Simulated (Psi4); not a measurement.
# C2H2F2 (vinylidene fluoride): M06-2X/aug-cc-pVDZ

Aim: the vertical ionisation energy of C2H2F2 (vinylidene fluoride) at M06-2X/aug-cc-pVDZ, from 2 runs. 

Program for the calculation: Psi4 1.11.

2 further runs of the same task are left out: 1 that didn't finish, 1 set aside as unsound or not needed.

**What was measured.**

NIST CCCBDB quotes, for the gas: dipole moment 1.38 D.

How close the calculation comes is told below.

## 1. The molecule

The species is C2H2F2 (6 atoms), meant as a singlet with charge 0. As SMILES, `C=C(F)F`. The coordinates come from a PBE0-D4/def2-TZVP relaxation.

Bond lengths: C1–C2 1.315 Å, C2–F3 1.313 Å, C2–F4 1.313 Å, C1–H5 1.079 Å, C1–H6 1.079 Å. Angles: C1–C2–F3 125.2°, C1–C2–F4 125.2°, F3–C2–F4 109.6°, C2–C1–H5 119.7°, C2–C1–H6 119.7°, H5–C1–H6 120.6°.

## 2. Energy and forces at M06-2X/aug-cc-pVDZ

Input file calc.py:

```python
import psi4

psi4.set_memory('1600 MB')
psi4.set_num_threads(1)
psi4.core.set_output_file('output.dat', False)

mol = psi4.geometry("""
0 1
C     -0.115900     0.471000    -0.544400
C      0.105000    -0.394600     0.420100
F     -0.454900    -0.363600     1.607600
F      0.919200    -1.422100     0.343000
H      0.394200     0.360600    -1.488400
H     -0.805600     1.284800    -0.384200
symmetry c1
""")

psi4.set_options({
    'basis': 'aug-cc-pVDZ',
    'reference': 'rks',
    'puream': True,
    'e_convergence': 1e-09,
    'd_convergence': 1e-08,
    'scf_type': 'pk',
    'dft_radial_points': 99,
    'dft_spherical_points': 590,
})

energy_value, wavefunction = psi4.gradient('m06-2x', return_wfn=True)
psi4.oeprop(wavefunction, 'WIBERG_LOWDIN_INDICES', 'QUADRUPOLE', 'MAYER_INDICES', title='M06-2X')
print('gradient / Eh bohr^-1')
print(energy_value.np.round(6))
print(f'energy = {wavefunction.energy():.10f} Eh')
```

On the command line:

```console
$ python calc.py
```

output.dat:

```text
[...]
  Running in c1 symmetry.
[...]
  Nuclear repulsion =  118.253191627133290
[...]
  Multiplicity = 1
[...]
  Nalpha       = 16
  Nbeta        = 16
[...]
    Number of basis functions: 110
[...]
   @RKS iter   1:  -276.81849339589400   -2.77789e-01   5.61279e-03 ADIIS/DIIS
[...]
   @RKS iter  10:  -277.00525627733970   -5.30349e-11   9.36605e-09 DIIS
[...]
    Orbital Energies [Eh]
    ---------------------
    Doubly Occupied:
       1A    -25.312654     2A    -25.312646     3A    -10.730247
       4A    -10.560494     5A     -1.452747     6A     -1.387821
       7A     -0.895263     8A     -0.751161     9A     -0.684492
      10A     -0.634269    11A     -0.621276    12A     -0.554761
      13A     -0.540359    14A     -0.521073    15A     -0.496333
      16A     -0.333817
[...]
  @RKS Final Energy:  -277.00525627733970
   => Energetics <=
    Nuclear Repulsion Energy =            118.2531916271332904
    One-Electron Energy =                -616.0454191387234459
    Two-Electron Energy =                 236.3597706386014181
    DFT Exchange-Correlation Energy =     -15.5727994043508922
    Empirical Dispersion Energy =           0.0000000000000000
    VV10 Nonlocal Energy =                  0.0000000000000000
    Total Energy =                       -277.0052562773396403
[...]
  -Total Gradient:
     Atom            X                  Y                   Z
    ------   -----------------  -----------------  -----------------
       1        0.000866695381    -0.003336040022     0.003695779609
       2        0.000629222046    -0.002468589595     0.002749226947
       3        0.003583525248     0.000327785542    -0.008483415303
       4       -0.005540862218     0.007351342804    -0.000078924106
       5       -0.002021995928     0.000829256782     0.003080203687
       6        0.002460747205    -0.002615240571    -0.001061356032
[...]
 Multipole Moments:
 ------------------------------------------------------------------------------------
     Multipole            Electronic (a.u.)      Nuclear  (a.u.)        Total (a.u.)
 ------------------------------------------------------------------------------------
 L = 1.  Multiply by 2.5417464519 to convert [e a0] to [Debye]
 Dipole X            :          0.7343972           -0.8221528           -0.0877555
 Dipole Y            :         -2.8775222            3.2212958            0.3437736
 Dipole Z            :          3.2063375           -3.5894198           -0.3830822
 Magnitude           :                                                    0.5221430
 L = 2.  Multiply by 1.3450342976 to convert [e a0^2] to [Debye ang]
 Quadrupole XX       :        -52.3943358           35.6947883          -16.6995475
 Quadrupole XY       :         35.9417258          -36.2552578           -0.3135320
[...]
```

On the terminal:

```text
gradient / Eh bohr^-1
[[ 8.670e-04 -3.336e-03  3.696e-03]
 [ 6.290e-04 -2.469e-03  2.749e-03]
 [ 3.584e-03  3.280e-04 -8.483e-03]
 [-5.541e-03  7.351e-03 -7.900e-05]
 [-2.022e-03  8.290e-04  3.080e-03]
 [ 2.461e-03 -2.615e-03 -1.061e-03]]
energy = -277.0052562773 Eh
```

Wall time 1.7 min (1 thread of Intel Xeon Platinum 8259CL at 2.50GHz (Skylake/Cascade Lake), shared host); peak memory 0.55 GiB.

## 3. The doublet cation: a single-point energy at UM06-2X/aug-cc-pVDZ

Input file calc.dat:

```
memory 1600 mb

molecule m {
  1 2
  C     -0.21901926     0.89006100    -1.02876690
  C      0.19842124    -0.74568593     0.79387394
  F     -0.85963641    -0.68710442     3.03792372
  F      1.73703625    -2.68737952     0.64817606
  H      0.74493004     0.68143524    -2.81266836
  H     -1.52236337     2.42792012    -0.72603278
  units bohr
  symmetry c1
  no_reorient
  no_com
}

set basis aug-cc-pVDZ
set reference uks
set puream true
set e_convergence 1e-09
set d_convergence 1e-08
set scf_type pk
set dft_radial_points 99
set dft_spherical_points 590
set maxiter 100

energy("m06-2x")
print_variables()
```

On the command line:

```console
$ psi4 calc.dat calc.out -n 1
```

calc.out:

```text
[...]
  Running in c1 symmetry.
[...]
  Nuclear repulsion =  118.253191779495253
[...]
  Multiplicity = 2
[...]
  Nalpha       = 16
  Nbeta        = 15
[...]
    Number of basis functions: 110
[...]
   @UKS iter   1:  -276.54244354461019   -1.73927e-03   3.53552e-03 DIIS/ADIIS
[...]
   @UKS iter  13:  -276.61676628822812   -1.64846e-12   5.73661e-09 DIIS
[...]
   @S^2 Observed:                7.534411746E-01
[...]
    Orbital Energies [Eh]
    ---------------------
    Alpha Occupied:
       1A    -25.607253     2A    -25.607245     3A    -11.077382
       4A    -10.916233     5A     -1.740890     6A     -1.673398
       7A     -1.241891     8A     -1.039194     9A     -0.972186
      10A     -0.928798    11A     -0.921107    12A     -0.836708
      13A     -0.825443    14A     -0.822052    15A     -0.794277
      16A     -0.675302
    Alpha Virtual:
      17A     -0.263115    18A     -0.171776    19A     -0.138061
      20A     -0.127232    21A     -0.115114    22A     -0.109978
      23A     -0.085605    24A     -0.071139    25A     -0.060954
[...]
  @UKS Final Energy:  -276.61676628822812
   => Energetics <=
    Nuclear Repulsion Energy =            118.2531917794952534
    One-Electron Energy =                -606.4840933631883217
    Two-Electron Energy =                 226.9984307055031820
    DFT Exchange-Correlation Energy =     -15.3842954100382645
    Empirical Dispersion Energy =           0.0000000000000000
    VV10 Nonlocal Energy =                  0.0000000000000000
    Total Energy =                       -276.6167662882281775
[...]
 Multipole Moments:
 ------------------------------------------------------------------------------------
     Multipole            Electronic (a.u.)      Nuclear  (a.u.)        Total (a.u.)
 ------------------------------------------------------------------------------------
 L = 1.  Multiply by 2.5417464519 to convert [e a0] to [Debye]
 Dipole X            :         -7.0684520            6.9955771           -0.0728749
 Dipole Y            :         26.7120181          -26.3947497            0.3172684
 Dipole Z            :        -28.6173664           28.2268391           -0.3905272
 Magnitude           :                                                    0.5084108
[...]
```

Run time: 2.8 min. Hardware: 1 thread of Intel Xeon Platinum 8259CL at 2.50GHz (Skylake/Cascade Lake), shared host; peak memory 0.55 GiB.

## 4. Summary of results

Level: M06-2X/aug-cc-pVDZ.

```
                                          quantity          value
                      singlet C2H2F2: total energy  -277.00526 Eh
                     singlet C2H2F2: dipole moment         1.33 D
                       singlet C2H2F2: HOMO energy       -9.08 eV
                       singlet C2H2F2: LUMO energy       -0.04 eV
                     singlet C2H2F2: HOMO–LUMO gap        9.04 eV
          singlet C2H2F2: largest force on an atom     0.474 eV/Å
                      doublet cation: total energy  -276.61677 Eh
doublet cation: HOMO energy (highest over α and β)      -18.38 eV
 doublet cation: LUMO energy (lowest over α and β)      -11.91 eV
                              doublet cation: ⟨S²⟩          0.753
vertical ionisation energy (to the doublet cation)      10.571 eV
```

In words: Removing an electron at fixed nuclei costs 10.57 eV (244 kcal/mol). The largest force (singlet C2H2F2) is 0.47 eV/Å: the shape isn't a stationary point for this species at this level. The negative HOMO energy of the first species, 9.08 eV, lies 1.49 eV below that difference. At M06-2X/aug-cc-pVDZ: Experiment gives 1.38 D for the dipole moment (NIST CCCBDB), so the computed value is 0.05 D (4 %) too low.
